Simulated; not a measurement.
# SiNHO (triplet): PBE, r2SCAN, PBE0, B3LYP, CAM-B3LYP over vertical spin and charge gaps and displaced geometries, cc-pVDZ, part 2 of 3

Gaussian basis; cc-pVDZ, all electrons in the functionals. Earlier steps stand in the parts before.

### 15 r2SCAN, displaced geometry v2

The input, in.yaml:

```yaml
crystal:
  periodic: [false, false, false]
  atoms:
    - {symbol: O, position_ang: [0.081103, -0.133501, 1.619340]}
    - {symbol: N, position_ang: [-0.083771, 0.400038, 0.562423]}
    - {symbol: Si, position_ang: [-0.007150, -0.167233, -1.145394]}
    - {symbol: H, position_ang: [0.075958, 1.219871, -1.604445]}
basis:
  gaussian: {orbitals: cc-pVDZ}
magnetization: {spin_polarized: true, initial_magnetization: 2}
hamiltonian: {xc: {name: r2SCAN}}
output: {forces: true}
```

Run with:

```sh
> dft run in.yaml --threads 1 --pin off --events-out ev --progress --plain --max-ram 2393MiB
```

The log of the run:

```text
Functional definition: r2SCAN
  name "r2SCAN"
  cite "Furness, Kaplan, Ning, Perdew & Sun, J. Phys. Chem. Lett. 11, 8208 (2020) doi:10.1021/acs.jpclett.0c02405"
  cite "Furness, Kaplan, Ning, Perdew & Sun, J. Phys. Chem. Lett. 11, 9248 (2020) doi:10.1021/acs.jpclett.0c03077"
  parent r2scan
  parameter k0 = 0.174
  parameter k1 = 0.065
  parameter a1 = 4.9479
  exchange = r2scan_x(k0 = k0, k1 = k1, a1 = a1)
  correlation = r2scan_c
629 factors; their error is unknown
mean field evaluation 1: about -11422.3673 eV, gradient 2.2e1 eV
mean field evaluation 2: about -11403.2282 eV, gradient 5.9e1 eV
mean field evaluation 4: about -11424.5275 eV, gradient 1.2e1 eV
mean field evaluation 8: about -11425.0249 eV, gradient 6.6e-2 eV
mean field evaluation 16: about -11425.0002 eV, gradient 1.2e-3 eV
mean field -11425.00024179 eV, -419.8610147423 hartree, gradient 4.6e-5 eV, S^2 2.010210; 2 other end points of the search recorded, 0 dependent functions left out
the calculation of the forces begins
reference -11425.00024947 eV, -419.8610150247 hartree; 16, 14 occupied and 35, 37 virtual orbitals, 629 factors
Total energy: -11425.00024947 eV, -419.8610150247 hartree
Atom 0 at     0.081103    -0.133501     1.619340 Å, force    -0.143735    -0.234090     0.523987 eV/Å
Atom 1 at    -0.083771     0.400038     0.562423 Å, force     0.224562     0.334803    -0.012076 eV/Å
Atom 2 at    -0.007150    -0.167233    -1.145394 Å, force    -0.027619    -1.244345    -0.071261 eV/Å
Atom 3 at     0.075958     1.219871    -1.604445 Å, force    -0.053208     1.143632    -0.440649 eV/Å
Dipole moment:    -0.004131     0.045185    -0.178940 e Å
```

It took 4.2 s on 1 thread of Arm Neoverse V2, shared host.

From the report: ⟨S²⟩ of the determinant 2.010 (pure triplet: 2.00).

From charge 0, triplet: +5.0 kJ/mol.

### 16 PBE0, charge 0, triplet

The input, in.yaml:

```yaml
crystal:
  periodic: [false, false, false]
  atoms:
    - {symbol: O, position_ang: [0.000000, -0.144299, 1.624079]}
    - {symbol: N, position_ang: [0.000000, 0.380867, 0.555568]}
    - {symbol: Si, position_ang: [0.000000, -0.153981, -1.144069]}
    - {symbol: H, position_ang: [0.000000, 1.288393, -1.621334]}
basis:
  gaussian: {orbitals: cc-pVDZ}
magnetization: {spin_polarized: true, initial_magnetization: 2}
hamiltonian: {xc: {name: PBE0}}
output: {forces: true, orbitals: {seedname: orbitals}}
```

Launched as before.

The log of the run:

```text
Functional definition: PBE0
  name "PBE0"
  cite "Adamo & Barone, J. Chem. Phys. 110, 6158 (1999) doi:10.1063/1.478522"
  cite "Perdew, Burke & Ernzerhof, Phys. Rev. Lett. 77, 3865 (1996) doi:10.1103/PhysRevLett.77.3865"
  parent pbe
  parameter a = 0.25
  parameter kappa = 0.804
  parameter beta = 0.06672455060314922
  exchange = (1 - a)*pbe_x(kappa = kappa, mu = beta*pi^2/3) + a*exact_x
  correlation = pbe_c(beta = beta)
494 factors; integrals over basis functions are off by at most 1.0e-3 eV
mean field evaluation 1: about -11418.1905 eV, gradient 1.9e1 eV
mean field evaluation 2: about -11412.4075 eV, gradient 3.8e1 eV
mean field evaluation 4: about -11420.0933 eV, gradient 5.2e0 eV
mean field evaluation 8: about -11420.3150 eV, gradient 3.3e-1 eV
mean field evaluation 16: about -11420.3164 eV, gradient 1.2e-3 eV
mean field -11420.31642029 eV, -419.6888874773 hartree, gradient 3.3e-5 eV, S^2 2.007545; 1 other end points of the search recorded, 0 dependent functions left out
the calculation of the forces begins
reference -11420.31643891 eV, -419.6888881615 hartree; 16, 14 occupied and 35, 37 virtual orbitals, 494 factors
Total energy: -11420.31643891 eV, -419.6888881615 hartree
Atom 0 at     0.000000    -0.144299     1.624079 Å, force    -0.000000    -0.140299     0.224505 eV/Å
Atom 1 at     0.000000     0.380867     0.555568 Å, force     0.000000     0.349726     0.393741 eV/Å
Atom 2 at     0.000000    -0.153981    -1.144069 Å, force    -0.000000    -0.418784    -0.544308 eV/Å
Atom 3 at     0.000000     1.288393    -1.621334 Å, force    -0.000000     0.209357    -0.073938 eV/Å
Dipole moment:     0.000000     0.026752    -0.195194 e Å
```

Wall time 2.4 s (1 thread of Arm Neoverse V2, shared host).

From the report: ⟨S²⟩ of the determinant 2.008 (pure triplet: 2.00).

### 17 PBE0, charge 0, singlet

in.yaml: that of step 16 with these lines changed.

```diff
@@ -9,3 +9,3 @@
   gaussian: {orbitals: cc-pVDZ}
-magnetization: {spin_polarized: true, initial_magnetization: 2}
+magnetization: {spin_polarized: true, initial_magnetization: 0}
 hamiltonian: {xc: {name: PBE0}}
```

The command is unchanged.

The log of the run:

```text
Functional definition: PBE0
  name "PBE0"
  cite "Adamo & Barone, J. Chem. Phys. 110, 6158 (1999) doi:10.1063/1.478522"
  cite "Perdew, Burke & Ernzerhof, Phys. Rev. Lett. 77, 3865 (1996) doi:10.1103/PhysRevLett.77.3865"
  parent pbe
  parameter a = 0.25
  parameter kappa = 0.804
  parameter beta = 0.06672455060314922
  exchange = (1 - a)*pbe_x(kappa = kappa, mu = beta*pi^2/3) + a*exact_x
  correlation = pbe_c(beta = beta)
494 factors; integrals over basis functions are off by at most 1.0e-3 eV
mean field evaluation 1: about -11416.2123 eV, gradient 2.6e1 eV
mean field evaluation 2: about -11386.8826 eV, gradient 7.3e1 eV
mean field evaluation 4: about -11419.3812 eV, gradient 1.1e1 eV
mean field evaluation 8: about -11420.0255 eV, gradient 6.3e-1 eV
mean field evaluation 16: about -11420.0279 eV, gradient 1.1e-4 eV
mean field evaluation 32: about -11420.2857 eV, gradient 9.6e-6 eV
mean field evaluation 64: about -11420.0279 eV, gradient 3.6e-3 eV
mean field evaluation 96: about -11420.2675 eV, gradient 1.1e0 eV
mean field -11420.28568500 eV, -419.6877579759 hartree, gradient 9.6e-6 eV, S^2 0.828099; 9 other end points of the search recorded, 0 dependent functions left out
the calculation of the forces begins
reference -11420.28570355 eV, -419.6877586577 hartree; 15, 15 occupied and 36, 36 virtual orbitals, 494 factors
Total energy: -11420.28570355 eV, -419.6877586577 hartree
Atom 0 at     0.000000    -0.144299     1.624079 Å, force    -0.000001     0.730475     0.065278 eV/Å
Atom 1 at     0.000000     0.380867     0.555568 Å, force     0.000001    -1.371342    -0.097034 eV/Å
Atom 2 at     0.000000    -0.153981    -1.144069 Å, force     0.000001     0.549419     0.240509 eV/Å
Atom 3 at     0.000000     1.288393    -1.621334 Å, force    -0.000001     0.091448    -0.208753 eV/Å
Dipole moment:    -0.000000    -0.011252    -0.237677 e Å
```

It took 8 s on 1 thread of Arm Neoverse V2, shared host.

From the report: ⟨S²⟩ of the determinant 0.828 (pure singlet: 0.00). The determinant of PBE0 (⟨S²⟩ 0.83) is far from a pure spin state, so its energy mixes those of several spin states; that is harmless only where they are near-degenerate.

From charge 0, triplet: +3.0 kJ/mol.

### 18 PBE0, charge 0, quintet

in.yaml: that of step 17 with these lines changed.

```diff
@@ -9,4 +9,4 @@
   gaussian: {orbitals: cc-pVDZ}
-magnetization: {spin_polarized: true, initial_magnetization: 0}
+magnetization: {spin_polarized: true, initial_magnetization: 4}
 hamiltonian: {xc: {name: PBE0}}
-output: {forces: true, orbitals: {seedname: orbitals}}
+output: {orbitals: {seedname: orbitals}}
```

Launched as before.

The log of the run, cut to the lines that bear on the results:

```text
Functional definition: PBE0
  name "PBE0"
  cite "Adamo & Barone, J. Chem. Phys. 110, 6158 (1999) doi:10.1063/1.478522"
  cite "Perdew, Burke & Ernzerhof, Phys. Rev. Lett. 77, 3865 (1996) doi:10.1103/PhysRevLett.77.3865"
  parent pbe
[...]
494 factors; integrals over basis functions are off by at most 1.0e-3 eV
[...]
mean field -11417.57087606 eV, -419.5879905879 hartree, gradient 2.8e-5 eV, S^2 6.008735; 0 other end points of the search recorded, 0 dependent functions left out
reference -11417.57089563 eV, -419.5879913068 hartree; 17, 13 occupied and 34, 38 virtual orbitals, 494 factors
Total energy: -11417.57089563 eV, -419.5879913068 hartree
```

It took 1.5 s on 1 thread of Arm Neoverse V2, shared host.

From the report: ⟨S²⟩ of the determinant 6.009 (pure quintet: 6.00).

From charge 0, triplet: +264.9 kJ/mol.

### 19 PBE0, charge 1, doublet

in.yaml: that of step 18 with these lines changed.

```diff
@@ -9,4 +9,5 @@
   gaussian: {orbitals: cc-pVDZ}
-magnetization: {spin_polarized: true, initial_magnetization: 4}
+total_charge: 1
+magnetization: {spin_polarized: true, initial_magnetization: 1}
 hamiltonian: {xc: {name: PBE0}}
-output: {orbitals: {seedname: orbitals}}
+output: {forces: true, orbitals: {seedname: orbitals}}
```

The command is unchanged.

The log of the run:

```text
Functional definition: PBE0
  name "PBE0"
  cite "Adamo & Barone, J. Chem. Phys. 110, 6158 (1999) doi:10.1063/1.478522"
  cite "Perdew, Burke & Ernzerhof, Phys. Rev. Lett. 77, 3865 (1996) doi:10.1103/PhysRevLett.77.3865"
  parent pbe
  parameter a = 0.25
  parameter kappa = 0.804
  parameter beta = 0.06672455060314922
  exchange = (1 - a)*pbe_x(kappa = kappa, mu = beta*pi^2/3) + a*exact_x
  correlation = pbe_c(beta = beta)
494 factors; integrals over basis functions are off by at most 1.0e-3 eV
mean field evaluation 1: about -11386.3238 eV, gradient 6.1e1 eV
mean field evaluation 2: about -11059.1009 eV, gradient 1.9e2 eV
mean field evaluation 4: about -11404.3152 eV, gradient 4.3e1 eV
mean field evaluation 8: about -11411.6219 eV, gradient 1.0e0 eV
mean field evaluation 16: about -11411.6691 eV, gradient 2.0e-1 eV
mean field evaluation 32: about -11410.3086 eV, gradient 5.7e0 eV
mean field -11411.66941276 eV, -419.3711158115 hartree, gradient 3.1e-5 eV, S^2 0.925374; 3 other end points of the search recorded, 0 dependent functions left out
the calculation of the forces begins
reference -11411.66943155 eV, -419.3711165021 hartree; 15, 14 occupied and 36, 37 virtual orbitals, 494 factors
Total energy: -11411.66943155 eV, -419.3711165021 hartree
Atom 0 at     0.000000    -0.144299     1.624079 Å, force    -0.000000     2.544519    -2.675681 eV/Å
Atom 1 at     0.000000     0.380867     0.555568 Å, force     0.000000    -3.373686     3.496804 eV/Å
Atom 2 at     0.000000    -0.153981    -1.144069 Å, force     0.000000     0.907705    -0.476342 eV/Å
Atom 3 at     0.000000     1.288393    -1.621334 Å, force    -0.000000    -0.078538    -0.344781 eV/Å
Dipole moment:     0.000000    -0.064115    -0.672127 e Å
```

Wall time 2.9 s (1 thread of Arm Neoverse V2, shared host).

From the report: ⟨S²⟩ of the determinant 0.925 (pure doublet: 0.75).

From charge 0, triplet: +834.3 kJ/mol.

### 20 PBE0, charge 1, quartet

in.yaml: that of step 19 with these lines changed.

```diff
@@ -10,3 +10,3 @@
 total_charge: 1
-magnetization: {spin_polarized: true, initial_magnetization: 1}
+magnetization: {spin_polarized: true, initial_magnetization: 3}
 hamiltonian: {xc: {name: PBE0}}
```

The command is unchanged.

The log of the run:

```text
Functional definition: PBE0
  name "PBE0"
  cite "Adamo & Barone, J. Chem. Phys. 110, 6158 (1999) doi:10.1063/1.478522"
  cite "Perdew, Burke & Ernzerhof, Phys. Rev. Lett. 77, 3865 (1996) doi:10.1103/PhysRevLett.77.3865"
  parent pbe
  parameter a = 0.25
  parameter kappa = 0.804
  parameter beta = 0.06672455060314922
  exchange = (1 - a)*pbe_x(kappa = kappa, mu = beta*pi^2/3) + a*exact_x
  correlation = pbe_c(beta = beta)
494 factors; integrals over basis functions are off by at most 1.0e-3 eV
mean field evaluation 1: about -11400.8553 eV, gradient 4.2e1 eV
mean field evaluation 2: about -11292.6829 eV, gradient 1.2e2 eV
mean field evaluation 4: about -11408.6962 eV, gradient 2.2e1 eV
mean field evaluation 8: about -11410.4810 eV, gradient 3.5e-1 eV
mean field evaluation 16: about -11410.6150 eV, gradient 1.5e-3 eV
mean field -11410.61503270 eV, -419.3323680591 hartree, gradient 1.1e-5 eV, S^2 3.763072; 0 other end points of the search recorded, 0 dependent functions left out
the calculation of the forces begins
reference -11410.61505246 eV, -419.3323687852 hartree; 16, 13 occupied and 35, 38 virtual orbitals, 494 factors
Total energy: -11410.61505246 eV, -419.3323687852 hartree
Atom 0 at     0.000000    -0.144299     1.624079 Å, force    -0.000000     0.410531    -1.189471 eV/Å
Atom 1 at     0.000000     0.380867     0.555568 Å, force     0.000000    -0.871877     1.525711 eV/Å
Atom 2 at     0.000000    -0.153981    -1.144069 Å, force    -0.000000     0.689310     0.385604 eV/Å
Atom 3 at     0.000000     1.288393    -1.621334 Å, force    -0.000000    -0.227964    -0.721844 eV/Å
Dipole moment:     0.000000    -0.123891    -0.822525 e Å
```

It took 1.9 s on 1 thread of Arm Neoverse V2, shared host.

From the report: ⟨S²⟩ of the determinant 3.763 (pure quartet: 3.75).

From charge 0, triplet: +936.0 kJ/mol.

The fields below are evaluated on a grid from the run's orbitals.

Frontier orbitals at PBE0/cc-pVDZ (alpha spin), with the share of their density that lies nearest to each atom:

| orbital | energy (eV) | lies on |
| --- | --- | --- |
| HOMO-1 | -14.11 | Si3 37 %; N2 32 %; O1 27 % |
| HOMO | -13.72 | N2 42 %; O1 28 %; Si3 25 % |
| LUMO | -9.35 | Si3 50 %; N2 31 %; O1 12 % |

ELF in a plane through or near 4 of the atoms.

Ten even steps from ' ' (0.00) to '@' (1.00):
```
                                                        
                  ..::::..                              
              ::==##%%%%##++..                          
            ..++##@@@@@@@@##--                          
            --##@@@@@@@@@@##--                          
            --**%%%%**++++++--..        ..              
            --**##++::--..::--::    ..------..          
          ..==****::##****..++++--::++####**--..        
          ::**%%%%--++##++..####++==##%%%%%%++::        
        ..==%%@@@@%%::--  --%%##++****++##%%**::        
        --##@@@@@@@@%%==::++**--::++++::**%%**--        
        ==@@@@@@@@@@@@==..++%%**==****##%%%%++::        
        --%%@@@@@@@@@@::  ==@@@@%%**==**####==..        
          ++@@@@@@@@++    ::%%%%##==..::----..          
          ..##@@@@%%..    ..++##++::                    
              ......        ..::..                      
                                                        
                                                        
                                                        
                                                        
```
The map spans 8.9 Å across and 6.7 Å up, centred on the molecule. Atoms in the plane (x, y in Å): O1 (1.8, 0.0), N2 (0.7, -0.2), Si3 (-0.8, 0.8), H4 (-1.7, -0.5).

log10 of the density (e/Å³) in the same plane.

Values, 10 rows by 14 columns:
```
-4.0 -4.0 -4.0 -3.5 -3.1 -2.9 -2.9 -3.2 -3.6 -4.0 -4.0 -4.0 -4.0 -4.0
-4.0 -4.0 -3.5 -2.7 -2.1 -1.7 -1.8 -2.2 -2.8 -3.6 -4.0 -4.0 -4.0 -4.0
-4.0 -3.8 -3.0 -2.1 -1.4 -0.9 -0.9 -1.5 -2.2 -2.8 -3.0 -3.8 -4.0 -4.0
-4.0 -3.5 -2.7 -1.6 -0.8  0.1  0.0 -0.8 -1.3 -1.3 -1.3 -2.0 -3.2 -4.0
-4.0 -3.3 -2.4 -1.2 -0.5  1.1  1.0 -0.1 -0.1  0.2  0.2 -1.0 -2.2 -4.0
-4.0 -3.2 -2.2 -0.9  0.0 -0.2 -0.5  0.4  1.0  0.7  0.7 -0.7 -2.0 -4.0
-4.0 -3.4 -2.4 -1.1 -0.3 -0.7 -1.0  0.0  0.2 -0.2 -0.3 -1.3 -2.4 -4.0
-4.0 -3.9 -3.1 -2.1 -1.7 -1.8 -2.0 -1.4 -1.2 -1.6 -1.9 -2.5 -3.7 -4.0
-4.0 -4.0 -4.0 -3.3 -3.1 -3.1 -3.2 -2.9 -2.7 -3.2 -3.8 -4.0 -4.0 -4.0
-4.0 -4.0 -4.0 -4.0 -4.0 -4.0 -4.0 -4.0 -4.0 -4.0 -4.0 -4.0 -4.0 -4.0
```
The map spans 8.9 Å across and 6.7 Å up, centred on the molecule. Atoms in the plane (x, y in Å): O1 (1.8, 0.0), N2 (0.7, -0.2), Si3 (-0.8, 0.8), H4 (-1.7, -0.5).

On the surface of density 0.002 e/bohr³ the electrostatic potential runs from 4.06 V near O1 to 7.95 V near Si3.

The spin density lies nearest to Si3 39 %; O1 29 %; N2 22 %; H4 10 %.

### 21 PBE0, displaced geometry v1

The input, in.yaml:

```yaml
crystal:
  periodic: [false, false, false]
  atoms:
    - {symbol: O, position_ang: [-0.021251, -0.160652, 1.652682]}
    - {symbol: N, position_ang: [-0.022084, 0.348371, 0.573018]}
    - {symbol: Si, position_ang: [0.025880, -0.127167, -1.169232]}
    - {symbol: H, position_ang: [-0.076897, 1.252393, -1.616695]}
basis:
  gaussian: {orbitals: cc-pVDZ}
magnetization: {spin_polarized: true, initial_magnetization: 2}
hamiltonian: {xc: {name: PBE0}}
output: {orbitals: {seedname: orbitals}}
```

The command is unchanged.

The log of the run, cut to the lines that bear on the results:

```text
Functional definition: PBE0
  name "PBE0"
  cite "Adamo & Barone, J. Chem. Phys. 110, 6158 (1999) doi:10.1063/1.478522"
  cite "Perdew, Burke & Ernzerhof, Phys. Rev. Lett. 77, 3865 (1996) doi:10.1103/PhysRevLett.77.3865"
  parent pbe
[...]
494 factors; integrals over basis functions are off by at most 1.2e-3 eV
[...]
mean field -11420.26192779 eV, -419.6868849149 hartree, gradient 5.0e-5 eV, S^2 2.007882; 2 other end points of the search recorded, 0 dependent functions left out
reference -11420.26194655 eV, -419.6868856040 hartree; 16, 14 occupied and 35, 37 virtual orbitals, 494 factors
Total energy: -11420.26194655 eV, -419.6868856040 hartree
```

Wall time 2.4 s (1 thread of Arm Neoverse V2, shared host).

From the report: ⟨S²⟩ of the determinant 2.008 (pure triplet: 2.00).

From charge 0, triplet: +5.3 kJ/mol.

### 22 PBE0, displaced geometry v2

The input, in.yaml:

```yaml
crystal:
  periodic: [false, false, false]
  atoms:
    - {symbol: O, position_ang: [0.081103, -0.133501, 1.619340]}
    - {symbol: N, position_ang: [-0.083771, 0.400038, 0.562423]}
    - {symbol: Si, position_ang: [-0.007150, -0.167233, -1.145394]}
    - {symbol: H, position_ang: [0.075958, 1.219871, -1.604445]}
basis:
  gaussian: {orbitals: cc-pVDZ}
magnetization: {spin_polarized: true, initial_magnetization: 2}
hamiltonian: {xc: {name: PBE0}}
output: {forces: true, orbitals: {seedname: orbitals}}
```

Launched as before.

The log of the run:

```text
Functional definition: PBE0
  name "PBE0"
  cite "Adamo & Barone, J. Chem. Phys. 110, 6158 (1999) doi:10.1063/1.478522"
  cite "Perdew, Burke & Ernzerhof, Phys. Rev. Lett. 77, 3865 (1996) doi:10.1103/PhysRevLett.77.3865"
  parent pbe
  parameter a = 0.25
  parameter kappa = 0.804
  parameter beta = 0.06672455060314922
  exchange = (1 - a)*pbe_x(kappa = kappa, mu = beta*pi^2/3) + a*exact_x
  correlation = pbe_c(beta = beta)
494 factors; integrals over basis functions are off by at most 1.1e-3 eV
mean field evaluation 1: about -11418.1440 eV, gradient 1.9e1 eV
mean field evaluation 2: about -11412.1353 eV, gradient 3.8e1 eV
mean field evaluation 4: about -11420.0301 eV, gradient 5.2e0 eV
mean field evaluation 8: about -11420.2560 eV, gradient 3.5e-1 eV
mean field evaluation 16: about -11420.2579 eV, gradient 8.2e-3 eV
mean field evaluation 32: about -11420.0729 eV, gradient 1.5e0 eV
mean field -11420.25792009 eV, -419.6867376344 hartree, gradient 4.5e-5 eV, S^2 2.009955; 2 other end points of the search recorded, 0 dependent functions left out
the calculation of the forces begins
reference -11420.25793880 eV, -419.6867383219 hartree; 16, 14 occupied and 35, 37 virtual orbitals, 494 factors
Total energy: -11420.25793880 eV, -419.6867383219 hartree
Atom 0 at     0.081103    -0.133501     1.619340 Å, force    -0.244596     0.041401    -0.079399 eV/Å
Atom 1 at    -0.083771     0.400038     0.562423 Å, force     0.334442     0.037614     0.444256 eV/Å
Atom 2 at    -0.007150    -0.167233    -1.145394 Å, force    -0.029416    -1.244627     0.071816 eV/Å
Atom 3 at     0.075958     1.219871    -1.604445 Å, force    -0.060430     1.165612    -0.436672 eV/Å
Dipole moment:    -0.004524     0.042780    -0.218154 e Å
```

Wall time 2.6 s (1 thread of Arm Neoverse V2, shared host).

From the report: ⟨S²⟩ of the determinant 2.010 (pure triplet: 2.00).

From charge 0, triplet: +5.6 kJ/mol.

### 23 B3LYP, charge 0, triplet

The input, in.yaml:

```yaml
crystal:
  periodic: [false, false, false]
  atoms:
    - {symbol: O, position_ang: [0.000000, -0.144299, 1.624079]}
    - {symbol: N, position_ang: [0.000000, 0.380867, 0.555568]}
    - {symbol: Si, position_ang: [0.000000, -0.153981, -1.144069]}
    - {symbol: H, position_ang: [0.000000, 1.288393, -1.621334]}
basis:
  gaussian: {orbitals: cc-pVDZ}
magnetization: {spin_polarized: true, initial_magnetization: 2}
hamiltonian: {xc: {name: B3LYP}}
```

The command is unchanged.

The log of the run, cut to the lines that bear on the results:

```text
Functional definition: B3LYP
  name "B3LYP"
  cite "Stephens, Devlin, Chabalowski & Frisch, J. Phys. Chem. 98, 11623 (1994) doi:10.1021/j100096a001"
  cite "Becke, Phys. Rev. A 38, 3098 (1988) doi:10.1103/PhysRevA.38.3098"
  cite "Lee, Yang & Parr, Phys. Rev. B 37, 785 (1988) doi:10.1103/PhysRevB.37.785"
  cite "Vosko, Wilk & Nusair, Can. J. Phys. 58, 1200 (1980) doi:10.1139/p80-159"
[...]
494 factors; integrals over basis functions are off by at most 1.0e-3 eV
[...]
mean field -11427.99125092 eV, -419.9709323008 hartree, gradient 2.8e-5 eV, S^2 2.006021; 1 other end points of the search recorded, 0 dependent functions left out
reference -11427.99142953 eV, -419.9709388646 hartree; 16, 14 occupied and 35, 37 virtual orbitals, 494 factors
Total energy: -11427.99142953 eV, -419.9709388646 hartree
```

Run time: 1.7 s. Hardware: 1 thread of Arm Neoverse V2, shared host.

From the report: ⟨S²⟩ of the determinant 2.006 (pure triplet: 2.00).

[end of part 2 of 3]
